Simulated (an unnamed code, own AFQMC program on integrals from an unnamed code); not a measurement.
# BSiH (triplet): quantum Monte Carlo beside coupled cluster, cc-pVTZ

Aim: compute BSiH (triplet) with auxiliary-field quantum Monte Carlo on the same integrals as coupled cluster, and set the energies side by side.

The runs use the unnamed code, Gaussian basis, and an in-house AFQMC program on its integrals; all values are calculated; cc-pVTZ, frozen cores.

To be run: PBE (unrestricted); r2SCAN (unrestricted); PBE0 (unrestricted); B3LYP (unrestricted); wB97M-V (unrestricted); B2PLYP (unrestricted); CCSD(T) on UHF; CCSDT(Q) on UHF; Phaseless AFQMC, CISD trial on UHF; Phaseless AFQMC, single-determinant trial on UHF.

11 further runs of the same task are left out: 3 that didn't finish, 8 set aside as unsound or not needed.

## Step 1: The geometry

The geometry is a PBE0/def2-TZVP stationary point (not a proven minimum) of the parent state, kept for this charge and spin.

3 atoms, charge 0, spin multiplicity 3.

Atoms are counted from 1 here; the program's logs count them from 0.

Bond lengths: Si1–B2 2.039 Å, Si1–H3 1.516 Å. Angles: B2–Si1–H3 180.0°.

## Step 2: PBE (unrestricted)

Input file in.yaml:

```yaml
crystal:
  periodic: [false, false, false]
  atoms:
    - {symbol: Si, position_ang: [0.000000, 0.000000, 0.174230]}
    - {symbol: B, position_ang: [0.000000, 0.000000, -1.864326]}
    - {symbol: H, position_ang: [0.000000, 0.000000, 1.690095]}
basis:
  gaussian: {orbitals: cc-pVTZ}
magnetization: {spin_polarized: true, initial_magnetization: 2}
hamiltonian: {xc: {name: PBE}}
output: {orbitals: {seedname: orbitals}}
```

Launch:

```sh
$ dft run in.yaml --threads 1 --pin off --events-out ev --progress --plain --max-ram 8192MiB --backend cpu
```

Output:

```text
Functional definition: PBE
  name "PBE"
  cite "Perdew, Burke & Ernzerhof, Phys. Rev. Lett. 77, 3865 (1996) doi:10.1103/PhysRevLett.77.3865"
  parent pbe
  parameter kappa = 0.804
  parameter beta = 0.06672455060314922
  exchange = pbe_x(kappa = kappa, mu = beta*pi^2/3)
  correlation = pbe_c(beta = beta)
547 factors; their error is unknown
mean field evaluation 1: about -8556.9622 eV, gradient 1.6e1 eV
mean field evaluation 2: about -8537.1153 eV, gradient 3.9e1 eV
mean field evaluation 4: about -8559.1518 eV, gradient 2.6e0 eV
mean field evaluation 8: about -8559.2337 eV, gradient 1.1e-1 eV
mean field evaluation 16: about -8559.2087 eV, gradient 3.0e-5 eV
mean field evaluation 32: about -8558.3898 eV, gradient 9.3e-2 eV
mean field -8559.20869373 eV, -314.5451178544 hartree, gradient 3.4e-5 eV, S^2 2.028965; 5 other end points of the search recorded, 0 dependent functions left out
reference -8559.20872596 eV, -314.5451190391 hartree; 11, 9 occupied and 67, 69 virtual orbitals, 547 factors
Total energy: -8559.20872596 eV, -314.5451190391 hartree
```

It took 3.2 s on 1 thread of AMD EPYC 7R13 (Zen 3), shared host; peak memory 1.7 GiB.

From the report: ⟨S²⟩ of the determinant 2.029 (pure triplet: 2.00).

## Step 3: r2SCAN (unrestricted)

in.yaml: that of step 2 with these lines changed.

```diff
@@ -9,3 +9,2 @@
 magnetization: {spin_polarized: true, initial_magnetization: 2}
-hamiltonian: {xc: {name: PBE}}
-output: {orbitals: {seedname: orbitals}}
+hamiltonian: {xc: {name: r2SCAN}}
```

The command is unchanged.

Output:

```text
Functional definition: r2SCAN
  name "r2SCAN"
  cite "Furness, Kaplan, Ning, Perdew & Sun, J. Phys. Chem. Lett. 11, 8208 (2020) doi:10.1021/acs.jpclett.0c02405"
  cite "Furness, Kaplan, Ning, Perdew & Sun, J. Phys. Chem. Lett. 11, 9248 (2020) doi:10.1021/acs.jpclett.0c03077"
  parent r2scan
  parameter k0 = 0.174
  parameter k1 = 0.065
  parameter a1 = 4.9479
  exchange = r2scan_x(k0 = k0, k1 = k1, a1 = a1)
  correlation = r2scan_c
547 factors; their error is unknown
mean field evaluation 1: about -8561.4818 eV, gradient 1.3e1 eV
mean field evaluation 2: about -8546.8920 eV, gradient 3.4e1 eV
mean field evaluation 4: about -8563.0762 eV, gradient 1.4e0 eV
mean field evaluation 8: about -8563.1234 eV, gradient 7.5e-2 eV
mean field evaluation 16: about -8563.1014 eV, gradient 3.1e-4 eV
mean field evaluation 32: about -8562.4344 eV, gradient 1.6e-2 eV
mean field -8563.10137953 eV, -314.6881714193 hartree, gradient 1.5e-5 eV, S^2 2.071204; 5 other end points of the search recorded, 0 dependent functions left out
reference -8563.10139107 eV, -314.6881718432 hartree; 11, 9 occupied and 67, 69 virtual orbitals, 547 factors
Total energy: -8563.10139107 eV, -314.6881718432 hartree
```

Wall time 12 s (1 thread of AMD EPYC 7R13 (Zen 3), shared host); peak memory 1.7 GiB.

From the report: ⟨S²⟩ of the determinant 2.071 (pure triplet: 2.00).

## Step 4: PBE0 (unrestricted)

in.yaml: that of step 3 with these lines changed.

```diff
@@ -9,2 +9,3 @@
 magnetization: {spin_polarized: true, initial_magnetization: 2}
-hamiltonian: {xc: {name: r2SCAN}}
+hamiltonian: {xc: {name: PBE0}}
+output: {orbitals: {seedname: orbitals}}
```

The command is unchanged.

Output:

```text
Functional definition: PBE0
  name "PBE0"
  cite "Adamo & Barone, J. Chem. Phys. 110, 6158 (1999) doi:10.1063/1.478522"
  cite "Perdew, Burke & Ernzerhof, Phys. Rev. Lett. 77, 3865 (1996) doi:10.1103/PhysRevLett.77.3865"
  parent pbe
  parameter a = 0.25
  parameter kappa = 0.804
  parameter beta = 0.06672455060314922
  exchange = (1 - a)*pbe_x(kappa = kappa, mu = beta*pi^2/3) + a*exact_x
  correlation = pbe_c(beta = beta)
556 factors; their error is unknown
mean field evaluation 1: about -8559.1236 eV, gradient 8.8e0 eV
mean field evaluation 2: about -8558.1208 eV, gradient 1.3e1 eV
mean field evaluation 4: about -8559.8775 eV, gradient 4.8e-1 eV
mean field evaluation 8: about -8559.9195 eV, gradient 4.1e-2 eV
mean field evaluation 16: about -8559.9196 eV, gradient 1.2e-5 eV
mean field -8559.91959431 eV, -314.5712429691 hartree, gradient 1.2e-5 eV, S^2 2.044428; 1 other end points of the search recorded, 0 dependent functions left out
reference -8559.91961880 eV, -314.5712438692 hartree; 11, 9 occupied and 67, 69 virtual orbitals, 556 factors
Total energy: -8559.91961880 eV, -314.5712438692 hartree
```

Run time: 1.9 s. Hardware: 1 thread of AMD EPYC 7R13 (Zen 3), shared host; peak memory 1.7 GiB.

From the report: ⟨S²⟩ of the determinant 2.044 (pure triplet: 2.00).

## Step 5: B3LYP (unrestricted)

in.yaml: that of step 4 with these lines changed.

```diff
@@ -9,3 +9,2 @@
 magnetization: {spin_polarized: true, initial_magnetization: 2}
-hamiltonian: {xc: {name: PBE0}}
-output: {orbitals: {seedname: orbitals}}
+hamiltonian: {xc: {name: B3LYP}}
```

Same command.

Output:

```text
Functional definition: B3LYP
  name "B3LYP"
  cite "Stephens, Devlin, Chabalowski & Frisch, J. Phys. Chem. 98, 11623 (1994) doi:10.1021/j100096a001"
  cite "Becke, Phys. Rev. A 38, 3098 (1988) doi:10.1103/PhysRevA.38.3098"
  cite "Lee, Yang & Parr, Phys. Rev. B 37, 785 (1988) doi:10.1103/PhysRevB.37.785"
  cite "Vosko, Wilk & Nusair, Can. J. Phys. 58, 1200 (1980) doi:10.1139/p80-159"
  parameter a0 = 0.2
  parameter ax = 0.72
  parameter ac = 0.81
  exchange = (1 - a0 - ax)*slater_x + ax*b88_x + a0*exact_x
  correlation = (1 - ac)*vwn_rpa_c + ac*lyp_c
556 factors; their error is unknown
mean field evaluation 1: about -8563.8242 eV, gradient 1.1e1 eV
mean field evaluation 2: about -8561.5867 eV, gradient 1.8e1 eV
mean field evaluation 4: about -8564.8782 eV, gradient 4.7e-1 eV
mean field evaluation 8: about -8564.9055 eV, gradient 3.9e-2 eV
mean field evaluation 16: about -8564.1021 eV, gradient 4.2e0 eV
mean field -8564.90560168 eV, -314.7544753603 hartree, gradient 1.1e-5 eV, S^2 2.026482; 1 other end points of the search recorded, 0 dependent functions left out
reference -8564.90579976 eV, -314.7544826396 hartree; 11, 9 occupied and 67, 69 virtual orbitals, 556 factors
Total energy: -8564.90579976 eV, -314.7544826396 hartree
```

Run time: 1.2 s. Hardware: 1 thread of AMD EPYC 7R13 (Zen 3), shared host; peak memory 1.7 GiB.

From the report: ⟨S²⟩ of the determinant 2.026 (pure triplet: 2.00).

## Step 6: wB97M-V (unrestricted)

in.yaml: that of step 5 with these lines changed.

```diff
@@ -9,2 +9,3 @@
 magnetization: {spin_polarized: true, initial_magnetization: 2}
-hamiltonian: {xc: {name: B3LYP}}
+hamiltonian: {xc: {name: wB97M-V}}
+output: {orbitals: {seedname: orbitals}}
```

The command is unchanged.

Output:

```text
Functional definition: wB97M-V
  name "wB97M-V"
  cite "Mardirossian & Head-Gordon, J. Chem. Phys. 144, 214110 (2016) doi:10.1063/1.4952647"
  cite "Becke, J. Chem. Phys. 107, 8554 (1997) doi:10.1063/1.475007"
  cite "Vydrov & Van Voorhis, J. Chem. Phys. 133, 244103 (2010) doi:10.1063/1.3521275"
  # Of w^i u^j: cxij and so on, Table III.
  parameter omega = 0.3/bohr
  parameter cx = 0.15
  parameter cx01 = 1.007
  parameter cx10 = 0.259
  parameter css00 = 0.443
  parameter css04 = -1.437
  parameter css10 = -4.535
  parameter css20 = -3.390
  parameter css43 = 4.278
  parameter cos00 = 1.000
  parameter cos10 = 1.358
  parameter cos20 = 2.924
  parameter cos21 = -8.812
  parameter cos60 = -1.390
  parameter cos61 = 9.142
  parameter b = 6.0
  parameter c = 0.01
  gx(w, u) = 1 - cx + cx01*u + cx10*w
  gss(w, u) = css00 + css04*u^4 + css10*w + css20*w^2 + css43*w^4*u^3
  gos(w, u) = cos00 + cos10*w + (cos20 + cos21*u)*w^2 + (cos60 + cos61*u)*w^6
  exchange = spin_sum(e_x_unif_sr(omega)*gx(b97_w, b97_u_x)) + cx*exact_x_sr(omega) + exact_x_lr(omega)
  correlation = spin_sum(e_c_pw_mod_same_spin*gss(b97_w, b97_u_same))
      + integral(e_c_pw_mod_opposite_spin*gos(b97_w_opposite, b97_u_opposite)) + vv10(b, c)
556 factors; their error is unknown
112 factors; integrals over basis functions are off by at most 1.3e-4 eV
mean field evaluation 1: about -8562.9345 eV, gradient 4.6e0 eV
mean field evaluation 2: about -8563.1376 eV, gradient 1.7e0 eV
mean field evaluation 4: about -8563.1863 eV, gradient 4.0e-1 eV
mean field evaluation 8: about -8563.2038 eV, gradient 1.2e-1 eV
mean field evaluation 16: about -8563.2042 eV, gradient 5.6e-4 eV
mean field -8563.20418542 eV, -314.6919494658 hartree, gradient 1.4e-5 eV, S^2 2.008913; 1 other end points of the search recorded, 0 dependent functions left out
reference -8563.20421860 eV, -314.6919506854 hartree; 11, 9 occupied and 67, 69 virtual orbitals, 556 factors
Total energy: -8563.20421860 eV, -314.6919506854 hartree
```

It took 4.2 s on 1 thread of AMD EPYC 7R13 (Zen 3), shared host; peak memory 1.7 GiB.

From the report: ⟨S²⟩ of the determinant 2.009 (pure triplet: 2.00).

## Step 7: B2PLYP (unrestricted)

in.yaml: that of step 6 with these lines changed.

```diff
@@ -9,3 +9,3 @@
 magnetization: {spin_polarized: true, initial_magnetization: 2}
-hamiltonian: {xc: {name: wB97M-V}}
-output: {orbitals: {seedname: orbitals}}
+hamiltonian: {xc: {name: B2PLYP}}
+correlation: {electrons: outside_noble_gas}
```

The command is unchanged.

Output:

```text
Functional definition: B2PLYP
  name "B2PLYP"
  cite "Grimme, J. Chem. Phys. 124, 034108 (2006) doi:10.1063/1.2148954"
  cite "Becke, Phys. Rev. A 38, 3098 (1988) doi:10.1103/PhysRevA.38.3098"
  cite "Lee, Yang & Parr, Phys. Rev. B 37, 785 (1988) doi:10.1103/PhysRevB.37.785"
  parameter a = 0.53
  parameter c = 0.27
  exchange = (1 - a)*b88_x + a*exact_x
  correlation = (1 - c)*lyp_c + c*(mp2_os + mp2_ss)
463 factors; integrals over basis functions are off by at most 1.3e-3 eV
mean field evaluation 1: about -8558.1108 eV, gradient 5.5e0 eV
mean field evaluation 2: about -8558.1733 eV, gradient 5.4e0 eV
mean field evaluation 4: about -8558.5134 eV, gradient 1.6e0 eV
mean field evaluation 8: about -8558.5734 eV, gradient 3.1e-1 eV
mean field evaluation 16: about -8558.5811 eV, gradient 3.0e-3 eV
mean field evaluation 32: about -8558.5761 eV, gradient 2.4e-1 eV
mean field -8558.58107886 eV, -314.5220534336 hartree, gradient 1.7e-6 eV, S^2 2.065418; 4 other end points of the search recorded, 0 dependent functions left out
6 core orbitals not correlated: weight in the atoms' cores, before any rotation towards them, 1.000 or more for the frozen orbitals, at most 0.000 for the correlated occupied ones
reference -8558.58120523 eV, -314.5220580774 hartree; 5, 3 occupied and 67, 69 virtual orbitals, 463 factors
second order -5.78212699 eV of doubles, -0.00000000 eV of singles
Total energy: -8560.14237952 eV, -314.5794301743 hartree
```

It took 3.8 s on 1 thread of AMD EPYC 7R13 (Zen 3), shared host; peak memory 1.7 GiB.

From the report: ⟨S²⟩ of the determinant 2.065 (pure triplet: 2.00).

## Step 8: CCSD(T) on UHF

in.yaml: that of step 7 with these lines changed.

```diff
@@ -9,3 +9,2 @@
 magnetization: {spin_polarized: true, initial_magnetization: 2}
-hamiltonian: {xc: {name: B2PLYP}}
-correlation: {electrons: outside_noble_gas}
+correlation: {method: ccsd_t, electrons: outside_noble_gas, hamiltonian_folder: ham}
```

Launch:

```sh
$ dft run in.yaml --threads 1 --pin off --events-out ev --progress --plain --max-ram 24576MiB --backend cuda --devices 0, --max-vram 18GiB
```

Output:

```text
Functional definition: HF
  name "HF"
  cite "Fock, Z. Phys. 61, 126 (1930) doi:10.1007/BF01340294"
  parent pbe
  exchange = exact_x
  correlation = 0
463 factors; integrals over basis functions are off by at most 1.3e-3 eV
mean field evaluation 1: about -8543.7938 eV, gradient 6.2e0 eV
mean field evaluation 2: about -8543.7963 eV, gradient 6.2e0 eV
mean field evaluation 4: about -8544.5428 eV, gradient 1.4e0 eV
mean field evaluation 8: about -8544.6916 eV, gradient 2.1e-1 eV
mean field evaluation 16: about -8544.7090 eV, gradient 4.8e-1 eV
mean field evaluation 32: about -8544.6876 eV, gradient 2.1e-1 eV
mean field evaluation 64: about -8543.5642 eV, gradient 6.1e-3 eV
mean field evaluation 96: about -8543.7984 eV, gradient 7.1e-1 eV
mean field evaluation 128: about -8543.3412 eV, gradient 4.9e-1 eV
mean field evaluation 160: about -8543.3416 eV, gradient 4.7e-1 eV
mean field evaluation 192: about -8543.5642 eV, gradient 8.2e-3 eV
mean field evaluation 224: about -8541.8803 eV, gradient 2.5e0 eV
mean field evaluation 256: about -8542.1258 eV, gradient 5.3e0 eV
mean field evaluation 288: about -8543.8014 eV, gradient 2.1e-1 eV
mean field evaluation 320: about -8543.7929 eV, gradient 3.4e-1 eV
mean field evaluation 352: about -8542.3891 eV, gradient 3.1e-1 eV
mean field evaluation 384: about -8541.7490 eV, gradient 3.8e0 eV
mean field evaluation 416: about -8541.8957 eV, gradient 1.6e0 eV
mean field evaluation 448: about -8542.6913 eV, gradient 1.2e-1 eV
mean field evaluation 480: about -8543.7890 eV, gradient 2.4e-4 eV
mean field -8544.71491567 eV, -314.0124813352 hartree, gradient 2.9e-6 eV, S^2 2.320831; 16 other end points of the search recorded, 0 dependent functions left out
determinant -8544.71491567 eV, -314.0124813352 hartree, with singles and doubles -8549.97994218 eV, -314.2059674905 hartree
determinant -8543.88637276 eV, -313.9820329446 hartree, with singles and doubles -8548.97240515 eV, -314.1689411877 hartree
determinant -8543.78895922 eV, -313.9784530630 hartree, with singles and doubles -8549.24094526 eV, -314.1788098545 hartree
determinant -8543.56423315 eV, -313.9701945323 hartree, with singles and doubles -8548.91334074 eV, -314.1667706106 hartree
determinant -8543.35004032 eV, -313.9623230912 hartree, with singles and doubles -8549.04500388 eV, -314.1716091417 hartree
determinant -8542.69526831 eV, -313.9382606636 hartree, with singles and doubles -8547.24437159 eV, -314.1054371256 hartree
determinant -8542.25673821 eV, -313.9221449796 hartree, with singles and doubles -8546.95128933 eV, -314.0946665513 hartree
determinant -8541.96630684 eV, -313.9114718235 hartree, with singles and doubles -8547.03041427 eV, -314.0975743393 hartree
determinant -8544.69609493 eV, -314.0117896858 hartree, with singles and doubles -8550.02021166 eV, -314.2074473668 hartree
determinant -8544.71491567 eV, -314.0124813352 hartree, with singles and doubles -8549.92208822 eV, -314.2038413967 hartree
determinant -8544.69609493 eV, -314.0117896858 hartree, with singles and doubles -8549.92888111 eV, -314.2040910307 hartree
6 core orbitals not correlated: weight in the atoms' cores, before any rotation towards them, 1.000 or more for the frozen orbitals, at most 0.000 for the correlated occupied ones
reference -8544.69609493 eV, -314.0117896858 hartree; 5, 3 occupied and 67, 69 virtual orbitals, 463 factors
second order -4.09870069 eV of doubles, -0.00000000 eV of singles
cycle   1  -5.23278561 eV  change    5.6e-7 eV  update   5.3e-6
perturbative correction -0.30869083 eV, -0.0113441788 hartree
Total energy: -8550.23757138 eV, -314.2154351889 hartree
```

It took 57 s on 1 × NVIDIA H100 80GB HBM3 with 1 thread of AMD EPYC 7R13 (Zen 3), shared host; peak host memory 1.7 GiB.

From the report: ⟨S²⟩ of the determinant 2.198 (pure triplet: 2.00); correlation -5.5415 eV; T1 0.055; largest double amplitude 0.08.

This run also writes the integrals to the folder ham.

## Step 9: CCSDT(Q) on UHF

in.yaml: that of step 8 with these lines changed.

```diff
@@ -9,2 +9,2 @@
 magnetization: {spin_polarized: true, initial_magnetization: 2}
-correlation: {method: ccsd_t, electrons: outside_noble_gas, hamiltonian_folder: ham}
+correlation: {method: ccsdt_q, electrons: outside_noble_gas}
```

Launched as before.

Output:

```text
Functional definition: HF
  name "HF"
  cite "Fock, Z. Phys. 61, 126 (1930) doi:10.1007/BF01340294"
  parent pbe
  exchange = exact_x
  correlation = 0
912 factors; integrals over basis functions are off by at most 2.0e-7 eV
mean field evaluation 1: about -8543.7936 eV, gradient 6.2e0 eV
mean field evaluation 2: about -8543.7962 eV, gradient 6.2e0 eV
mean field evaluation 4: about -8544.5428 eV, gradient 1.4e0 eV
mean field evaluation 8: about -8544.6915 eV, gradient 2.1e-1 eV
mean field evaluation 16: about -8544.7090 eV, gradient 4.8e-1 eV
mean field evaluation 32: about -8544.6875 eV, gradient 2.1e-1 eV
mean field evaluation 64: about -8543.5642 eV, gradient 6.0e-3 eV
mean field evaluation 96: about -8543.7984 eV, gradient 7.1e-1 eV
mean field evaluation 128: about -8543.4239 eV, gradient 8.2e-1 eV
mean field evaluation 160: about -8543.4285 eV, gradient 8.4e-1 eV
mean field evaluation 192: about -8543.5642 eV, gradient 2.3e-2 eV
mean field evaluation 224: about -8542.0321 eV, gradient 2.7e0 eV
mean field evaluation 256: about -8541.8384 eV, gradient 1.5e0 eV
mean field evaluation 288: about -8543.7907 eV, gradient 2.0e-1 eV
mean field evaluation 320: about -8543.7146 eV, gradient 1.8e0 eV
mean field evaluation 352: about -8542.3790 eV, gradient 3.3e-1 eV
mean field evaluation 384: about -8542.6953 eV, gradient 4.0e-4 eV
mean field evaluation 416: about -8541.7462 eV, gradient 3.2e0 eV
mean field evaluation 448: about -8543.5642 eV, gradient 2.2e-6 eV
mean field evaluation 480: about -8544.6961 eV, gradient 3.0e-6 eV
mean field -8544.71492157 eV, -314.0124815518 hartree, gradient 4.1e-6 eV, S^2 2.320832; 16 other end points of the search recorded, 0 dependent functions left out
determinant -8544.71492157 eV, -314.0124815518 hartree, with singles and doubles -8549.97992442 eV, -314.2059668378 hartree
determinant -8543.88637998 eV, -313.9820332100 hartree, with singles and doubles -8548.97236490 eV, -314.1689397085 hartree
determinant -8543.78896663 eV, -313.9784533356 hartree, with singles and doubles -8549.24093688 eV, -314.1788095466 hartree
determinant -8543.56423797 eV, -313.9701947095 hartree, with singles and doubles -8548.91332477 eV, -314.1667700237 hartree
determinant -8543.35004627 eV, -313.9623233098 hartree, with singles and doubles -8549.04499231 eV, -314.1716087167 hartree
determinant -8542.69527561 eV, -313.9382609319 hartree, with singles and doubles -8547.24438508 eV, -314.1054376213 hartree
determinant -8542.25675067 eV, -313.9221454374 hartree, with singles and doubles -8546.95130288 eV, -314.0946670492 hartree
determinant -8541.96632058 eV, -313.9114723286 hartree, with singles and doubles -8547.03040764 eV, -314.0975740955 hartree
determinant -8544.69610079 eV, -314.0117899010 hartree, with singles and doubles -8550.02022880 eV, -314.2074479965 hartree
determinant -8544.71492157 eV, -314.0124815518 hartree, with singles and doubles -8549.92208885 eV, -314.2038414200 hartree
determinant -8544.69610079 eV, -314.0117899010 hartree, with singles and doubles -8549.92888223 eV, -314.2040910720 hartree
6 core orbitals not correlated: weight in the atoms' cores, before any rotation towards them, 1.000 or more for the frozen orbitals, at most 0.000 for the correlated occupied ones
reference -8544.69610079 eV, -314.0117899010 hartree; 5, 3 occupied and 67, 69 virtual orbitals, 912 factors
second order -4.09871175 eV of doubles, -0.00000000 eV of singles
cycle   1  -4.72704619 eV  change   -6.3e-1 eV  update   1.1e-1
cycle   2  -5.25891067 eV  change   -5.3e-1 eV  update   6.2e-2
cycle   3  -5.56677058 eV  change   -3.1e-1 eV  update   4.4e-2
cycle   4  -5.54419471 eV  change    2.3e-2 eV  update   2.2e-2
cycle   5  -5.59278662 eV  change   -4.9e-2 eV  update   1.3e-2
cycle   6  -5.61535443 eV  change   -2.3e-2 eV  update   7.1e-3
cycle   7  -5.60667684 eV  change    8.7e-3 eV  update   3.4e-3
cycle   8  -5.60916364 eV  change   -2.5e-3 eV  update   2.2e-3
cycle   9  -5.61288919 eV  change   -3.7e-3 eV  update   1.3e-3
cycle  10  -5.61071174 eV  change    2.2e-3 eV  update   8.6e-4
cycle  11  -5.61145003 eV  change   -7.4e-4 eV  update   5.5e-4
cycle  12  -5.61156110 eV  change   -1.1e-4 eV  update   2.9e-4
cycle  13  -5.61178518 eV  change   -2.2e-4 eV  update   1.7e-4
cycle  14  -5.61200329 eV  change   -2.2e-4 eV  update   8.3e-5
cycle  15  -5.61193608 eV  change    6.7e-5 eV  update   4.2e-5
cycle  16  -5.61190159 eV  change    3.4e-5 eV  update   2.4e-5
cycle  17  -5.61188812 eV  change    1.3e-5 eV  update   1.3e-5
cycle  18  -5.61188430 eV  change    3.8e-6 eV  update   7.7e-6
cycle  19  -5.61189399 eV  change   -9.7e-6 eV  update   4.5e-6
cycle  20  -5.61190280 eV  change   -8.8e-6 eV  update   2.9e-6
cycle  21  -5.61190452 eV  change   -1.7e-6 eV  update   1.8e-6
cycle  22  -5.61190573 eV  change   -1.2e-6 eV  update   1.2e-6
cycle  23  -5.61190613 eV  change   -4.0e-7 eV  update   8.7e-7
cycle  24  -5.61190633 eV  change   -2.0e-7 eV  update   5.1e-7
perturbative correction -0.02646175 eV, -0.0009724512 hartree
Total energy: -8550.33446887 eV, -314.2189961060 hartree
```

Wall time 47 s (1 × NVIDIA H100 80GB HBM3 with 1 thread of AMD EPYC 7R13 (Zen 3), shared host); peak host memory 1.7 GiB.

From the report: ⟨S²⟩ of the determinant 2.198 (pure triplet: 2.00); correlation -5.6384 eV; T1 0.063; largest double amplitude 0.10.

(Part 1 of 2 ends here.)
